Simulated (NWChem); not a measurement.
# One shape, several levels: C2H4O (oxirane)

We compute a comparison of 6 runs (B3LYP/def2-SVPD, BHLYP/def2-SVPD, CAM-B3LYP/def2-SVPD, M06-2X/def2-SVPD, PBE0/def2-SVPD, wB97X/def2-SVPD) of C2H4O (oxirane). 

The results are computed with NWChem 7.3.0.

**What is known from experiment.**

Oxirane is a three-membered ring of two CH$_2$ groups bridged by oxygen, with $C_{2v}$ symmetry; its $b$ axis is the twofold axis through the oxygen atom, its $a$ axis runs along the C–C direction, and its $c$ axis is normal to the ring [3]. The ground-state rotational constants of the main isotopologue, from millimetre and submillimetre spectra of the room-temperature gas, are $A = 25483.86273(9)$, $B = 22120.87303(7)$ and $C = 14097.82581(8)$ MHz in the A reduction, representation I$^r$ [1]. Figures in parentheses are one standard deviation in the last digits, here and below.

The same reduction and representation serve for two rarer species observed in natural abundance. With one $^{13}$C the constants are $A = 25291.99778(17)$, $B = 21597.97459(13)$ and $C = 13825.77925(14)$ MHz; with $^{18}$O they are $A = 23992.43450(20)$, $B = 22121.17197(14)$ and $C = 13628.24006(9)$ MHz [1]. Because oxygen lies on the $b$ axis, its substitution lowers $A$ and $C$ but leaves $B$ within 0.3 MHz of the main species.

Deuterated samples were synthesized, and their constants are given in the S reduction, representation III$^l$. For c-C$_2$H$_3$DO they are $A = 24252.67022(4)$, $B = 19905.49384(4)$ and $C = 13327.59208(5)$ MHz [2]. For c-CD$_2$CH$_2$O, with both deuterium atoms on one carbon, they are $A = 23062.78667(4)$, $B = 18013.45132(3)$ and $C = 12727.73591(3)$ MHz [3]. For the main species, changing the reduction or representation moves the constants by up to a few hundredths of a megahertz [1], far more than the fit uncertainties, so the convention has to be matched before the last digits are compared.

All these constants include zero-point vibration, which typically places them below the values for the static equilibrium structure by something of the order of 1%.

The dipole moment of the main isotopologue lies along $b$ and is 1.90 D [1][2][3]. All three papers take it from one earlier measurement, raised by 0.02 D to follow a newer reference value for the dipole of OCS.

Sources

[1] "Rotational spectroscopy of isotopic oxirane, $c$-C$_2$H$_4$O" (2022, arXiv:2201.09266)
[2] "Rotational spectroscopy of mono-deuterated oxirane ($c$-C$_2$H$_3$DO) and its detection towards IRAS 16293$-$2422 B" (2022, arXiv:2209.01414)
[3] "Rotational spectroscopy of oxirane-\textit{2,2}-$d_2$, $c$-CD$_2$CH$_2$O, and its tentative detection toward IRAS 16293$-$2422~B" (2023, arXiv:2304.12045)

This is context; the session makes no direct comparison.

### 1 The structure to begin with

The species is C2H4O (7 atoms), meant as a singlet with charge 0. As SMILES, `C1CO1`. The shape is that of a PBE0-D4/def2-TZVP optimisation.

Bond lengths: C1–C2 1.458 Å, C1–O3 1.416 Å, C2–O3 1.416 Å, C1–H4 1.087 Å, C1–H5 1.087 Å, C2–H6 1.087 Å, C2–H7 1.087 Å. Some angles: C1–C2–O3 59.0°, C2–C1–O3 59.0°, C1–O3–C2 62.0°, C1–C2–H6 119.5°, C1–C2–H7 119.5°, O3–C2–H6 115.3°, O3–C2–H7 115.3°, C2–C1–H4 119.5°, C2–C1–H5 119.5°, O3–C1–H4 115.3°.

### 2 Energy and gradient at B3LYP/def2-SVPD (run 1)

Input file run.py:

```python
from ase import Atoms
from ase.calculators.nwchem import NWChem

mol = Atoms('CCOHHHH', positions=[
    [-0.604500, -0.272900, -0.303700],
    [0.650000, 0.164200, 0.297000],
    [-0.339900, 1.100600, -0.086300],
    [-0.619200, -0.584700, -1.344900],
    [-1.378400, -0.703100, 0.326900],
    [0.797000, 0.054800, 1.368500],
    [1.556200, 0.173200, -0.303300],
])

calc = NWChem(
    label='c2h4o',
    theory='dft',
    memory='2200 mb',
    basis='def2-SVPD',
    basispar='spherical bse',
    dft={'xc': 'b3lyp', 'mult': '1', 'grid': 'fine', 'convergence': 'energy 1e-08', 'iterations': '100', 'mulliken': None},
)
mol.calc = calc

forces = mol.get_forces()
print("Total energy (eV):", round(mol.get_potential_energy(), 6))
print("forces (eV/A):")
for s, f in zip(mol.symbols, forces):
    print(f"{s:2s} {f[0]:10.5f} {f[1]:10.5f} {f[2]:10.5f}")
print("dipole (e A):", mol.get_dipole_moment().round(4))
```

Command:

```
$ export ASE_NWCHEM_COMMAND="nwchem PREFIX.nwi > PREFIX.nwo"
$ python run.py
```

Output:

```text
Total energy (eV): -4181.994469
forces (eV/A):
C    -0.14444   -0.20070   -0.07790
C     0.23089   -0.07137    0.09981
O    -0.14182    0.45005   -0.03209
H    -0.02314   -0.07621   -0.27105
H    -0.21340   -0.10516    0.14902
H     0.05060   -0.01296    0.27521
H     0.24127    0.01646   -0.14300
dipole (e A): [ 0.1206 -0.3841  0.0276]
```

The calculator wrote c2h4o.nwi:

```
title "c2h4o"

permanent_dir c2h4o

scratch_dir c2h4o

start c2h4o

geometry units angstrom nocenter noautosym noautoz
  C  -6.0450000000000004e-01 -2.7289999999999998e-01 -3.0370000000000003e-01
  C  6.5000000000000002e-01 1.6420000000000001e-01 2.9699999999999999e-01
  O  -3.3989999999999998e-01 1.1006000000000000e+00 -8.6300000000000002e-02
  H  -6.1919999999999997e-01 -5.8470000000000000e-01 -1.3449000000000000e+00
  H  -1.3784000000000001e+00 -7.0309999999999995e-01 3.2690000000000002e-01
  H  7.9700000000000004e-01 5.4800000000000001e-02 1.3685000000000000e+00
  H  1.5562000000000000e+00 1.7319999999999999e-01 -3.0330000000000001e-01
end

memory 2200 mb

basis spherical bse noprint
   * library def2-SVPD
end

dft
  xc b3lyp
  mult 1
  grid fine
  convergence energy 1e-08
  iterations 100
  mulliken
end

task dft gradient
```

c2h4o.nwo:

```text
Northwest Computational Chemistry Package (NWChem) 7.3.0
             --------------------------------------------------------

           Job information
           ---------------

    nwchem branch   = 7.3.0
    use scalapack   = T
    input           = c2h4o.nwi
    prefix          = c2h4o.
    data base       = c2h4o/c2h4o.db
    status          = startup
    nproc           =        1

           Memory information
           ------------------

    heap     =     72089594 doubles =      550.0 Mbytes
    stack    =     72089599 doubles =      550.0 Mbytes
    global   =    144179200 doubles =     1100.0 Mbytes (distinct from heap & stack)
    total    =    288358393 doubles =     2200.0 Mbytes
    verify   = yes
    hardfail = no

[... 112 lines left out ...]
  convergence criterion.
[... 40 lines left out ...]
          Spatial weights used:  Erf1
[... 74 lines left out ...]
         Total DFT energy =     -153.685463314279
[... 3 lines left out ...]
 Nuclear repulsion energy =       75.707403581580
[... 741 lines left out ...]
          Convergence on gradient requested:  5.00D-04
[... 27 lines left out ...]
          total energy or number of iterations.
[... 38 lines left out ...]
                 ----------------------------------------
                 |  Time  |  1-e(secs)   |  2-e(secs)   |
                 ----------------------------------------
                 |  CPU   |       0.01   |       2.13   |
                 ----------------------------------------
                 |  WALL  |       0.01   |       2.13   |
                 ----------------------------------------

 Task  times  cpu:       14.2s     wall:       14.2s
 Total times  cpu:       14.2s     wall:       14.2s
```

Run time: 16 s. Hardware: 1 thread of Intel Xeon Platinum 8488C (Sapphire Rapids), shared host; peak memory 0.12 GiB.

### 3 Energy and forces at BHLYP/def2-SVPD (run 2)

Input file geom.nw:

```
start geom
title "C2H4O"
memory 2200 mb
geometry units angstroms noautosym nocenter noautoz
  C    -0.604500   -0.272900   -0.303700
  C     0.650000    0.164200    0.297000
  O    -0.339900    1.100600   -0.086300
  H    -0.619200   -0.584700   -1.344900
  H    -1.378400   -0.703100    0.326900
  H     0.797000    0.054800    1.368500
  H     1.556200    0.173200   -0.303300
end
basis spherical bse
  * library def2-SVPD
end
dft
  xc bhlyp
  grid fine
  convergence energy 1e-08
  maxiter 100
  mulliken
end
task dft gradient
```

Command:

```
$ nwchem geom.nw > geom.out
```

Output:

```text
[...]
          Wavefunction type:  closed shell.
          No. of atoms     :     7
          No. of electrons :    24
[...]
          Charge           :     0
          Spin multiplicity:     1
[...]
          AO basis - number of functions:    95
[...]
              XC Information
              --------------
                        BHLYP Method XC Functional
                     Hartree-Fock (Exact) Exchange  0.500
                        Slater Exchange Functional  0.500 local
                    Becke 1988 Exchange Functional  0.500 non-local
              Lee-Yang-Parr Correlation Functional  1.000
[...]
 d= 0,ls=0.0,diis     1   -153.5412918554 -2.29D+02  1.22D-02  3.84D-01     1.6
[...]
 d= 0,ls=0.0,diis     8   -153.5902542610 -1.65D-09  4.99D-07  3.30D-09    11.0
         Total DFT energy =     -153.590254260997
      One electron energy =     -357.672070064843
           Coulomb energy =      149.181991149727
    Exchange-Corr. energy =      -20.807578927462
 Nuclear repulsion energy =       75.707403581580
[...]
      Total Density - Mulliken Population Analysis
     ---------------------------------------------
    Atom       Charge   Shell Charges
 -----------   ------   -------------------------------------------------------
    1 C    6     5.31   1.99  0.92 -0.15 -0.04  2.06  0.42  0.07  0.04
    2 C    6     5.31   1.99  0.92 -0.15 -0.04  2.06  0.42  0.07  0.04
    3 O    8     8.70   1.99  1.11  0.78  0.12  2.81  1.71  0.12  0.02  0.05
    4 H    1     1.17   0.77  0.37  0.02  0.00
    5 H    1     1.17   0.77  0.37  0.02  0.00
    6 H    1     1.17   0.77  0.37  0.02  0.00
    7 H    1     1.17   0.77  0.37  0.02  0.00
[...]
  wavefunction    = closed shell
                         DFT ENERGY GRADIENTS
    atom               coordinates                        gradient
                 x          y          z           x          y          z
   1 C      -1.142339  -0.515706  -0.573910   -0.001984  -0.004454  -0.001254
   2 C       1.228322   0.310293   0.561249    0.004087  -0.002310   0.001693
   3 O      -0.642318   2.079832  -0.163083   -0.003058   0.009771  -0.000706
   4 H      -1.170118  -1.104923  -2.541492    0.000324  -0.000763  -0.000603
   5 H      -2.604798  -1.328666   0.617751   -0.000219  -0.000862   0.000571
   6 H       1.506112   0.103557   2.586090    0.000157  -0.000736   0.000755
   7 H       2.940792   0.327301  -0.573154    0.000692  -0.000646  -0.000456
[...]
```

Wall time 15 s (1 thread of Intel Xeon Platinum 8488C (Sapphire Rapids), shared host); peak memory 0.12 GiB.

Runs 3 to 5 aren't shown in full; the table further down has their settings and results.

### 4 Energy and forces at wB97X/def2-SVPD (run 6)

Input file run.py:

```python
from ase import Atoms
from ase.calculators.nwchem import NWChem

atoms = Atoms('CCOHHHH', positions=[
    [-0.604500, -0.272900, -0.303700],
    [0.650000, 0.164200, 0.297000],
    [-0.339900, 1.100600, -0.086300],
    [-0.619200, -0.584700, -1.344900],
    [-1.378400, -0.703100, 0.326900],
    [0.797000, 0.054800, 1.368500],
    [1.556200, 0.173200, -0.303300],
])

calc = NWChem(
    label='job',
    theory='dft',
    memory='2200 mb',
    basis='def2-SVPD',
    basispar='spherical bse',
    dft={'xc': 'wb97x', 'mult': '1', 'grid': 'fine', 'convergence': 'energy 1e-08', 'iterations': '100', 'mulliken': None},
)
atoms.calc = calc

forces = atoms.get_forces()
print(f"energy = {atoms.get_potential_energy():.6f} eV")
print("forces (eV/A):")
for s, f in zip(atoms.symbols, forces):
    print(f"{s:2s} {f[0]:10.5f} {f[1]:10.5f} {f[2]:10.5f}")
print("dipole (e A):", atoms.get_dipole_moment().round(4))
```

Command:

```
$ export ASE_NWCHEM_COMMAND="nwchem PREFIX.nwi > PREFIX.nwo"
$ python run.py
```

Output:

```text
energy = -4180.871844 eV
forces (eV/A):
C     0.09302    0.16743    0.05605
C    -0.16810    0.07497   -0.07101
O     0.03553   -0.11503    0.00848
H    -0.00823   -0.05744   -0.26894
H    -0.20291   -0.08706    0.16105
H     0.02772   -0.00648    0.27125
H     0.22291    0.02360   -0.15679
dipole (e A): [ 0.1233 -0.3928  0.0282]
```

The calculator wrote job.nwi:

```
title "job"

permanent_dir job

scratch_dir job

start job

geometry units angstrom nocenter noautosym noautoz
  C  -6.0450000000000004e-01 -2.7289999999999998e-01 -3.0370000000000003e-01
  C  6.5000000000000002e-01 1.6420000000000001e-01 2.9699999999999999e-01
  O  -3.3989999999999998e-01 1.1006000000000000e+00 -8.6300000000000002e-02
  H  -6.1919999999999997e-01 -5.8470000000000000e-01 -1.3449000000000000e+00
  H  -1.3784000000000001e+00 -7.0309999999999995e-01 3.2690000000000002e-01
  H  7.9700000000000004e-01 5.4800000000000001e-02 1.3685000000000000e+00
  H  1.5562000000000000e+00 1.7319999999999999e-01 -3.0330000000000001e-01
end

memory 2200 mb

basis spherical bse noprint
   * library def2-SVPD
end

dft
  xc wb97x
  mult 1
  grid fine
  convergence energy 1e-08
  iterations 100
  mulliken
end

task dft gradient
```

job.nwo:

```text
Northwest Computational Chemistry Package (NWChem) 7.3.0
             --------------------------------------------------------

           Job information
           ---------------

    nwchem branch   = 7.3.0
    use scalapack   = T
    input           = job.nwi
    prefix          = job.
    data base       = job/job.db
    status          = startup
    nproc           =        1

           Memory information
           ------------------

    heap     =     72089594 doubles =      550.0 Mbytes
    stack    =     72089599 doubles =      550.0 Mbytes
    global   =    144179200 doubles =     1100.0 Mbytes (distinct from heap & stack)
    total    =    288358393 doubles =     2200.0 Mbytes
    verify   = yes
    hardfail = no

[... 113 lines left out ...]
  convergence criterion.
[... 46 lines left out ...]
          Spatial weights used:  Erf1
[... 75 lines left out ...]
         Total DFT energy =     -153.644207631668
[... 3 lines left out ...]
 Nuclear repulsion energy =       75.707403581580
[... 742 lines left out ...]
          Convergence on gradient requested:  5.00D-04
[... 32 lines left out ...]
          total energy or number of iterations.
[... 44 lines left out ...]
                 ----------------------------------------
                 |  Time  |  1-e(secs)   |  2-e(secs)   |
                 ----------------------------------------
                 |  CPU   |       0.01   |      24.02   |
                 ----------------------------------------
                 |  WALL  |       0.01   |      24.02   |
                 ----------------------------------------

 Task  times  cpu:       73.5s     wall:       73.5s
 Total times  cpu:       73.5s     wall:       73.5s
```

Wall time 75 s (1 thread of Intel Xeon Platinum 8488C (Sapphire Rapids), shared host); peak memory 0.11 GiB.

### 5 All runs side by side

```csv
run,level,energy (Eh),dipole moment (D),HOMO energy (eV),LUMO energy (eV),wall time
1,B3LYP/def2-SVPD,-153.685463,1.94,-7.75,0.64,16 s
2,BHLYP/def2-SVPD,-153.590254,2.08,-9.67,1.37,15 s
3,CAM-B3LYP/def2-SVPD,-153.611688,2.01,-9.49,1.53,62 s
4,M06-2X/def2-SVPD,-153.611783,1.98,-9.68,1.16,20 s
5,PBE0/def2-SVPD,-153.509667,1.92,-8.01,0.97,18 s
6,wB97X/def2-SVPD,-153.644208,1.98,-10.50,2.83,75 s
```

### 6 What came out

| quantity | value |
| --- | --- |
| run 6: total energy | -153.64421 Eh |
| run 6: dipole moment | 1.98 D |
| run 6: HOMO energy | -10.50 eV |
| run 6: LUMO energy | 2.83 eV |
| run 6: HOMO–LUMO gap | 13.33 eV |
| run 6: largest force on an atom | 0.275 eV/Å |

**Reading.** The dipole moment (its size) runs from 1.92 D (PBE0/def2-SVPD) to 2.08 D (BHLYP/def2-SVPD). The HOMO–LUMO gap runs from 8.39 eV (B3LYP/def2-SVPD) to 13.33 eV (wB97X/def2-SVPD). Totals of different functionals can't be ranked against each other. All runs together took 3.4 min, the longest 75 s.
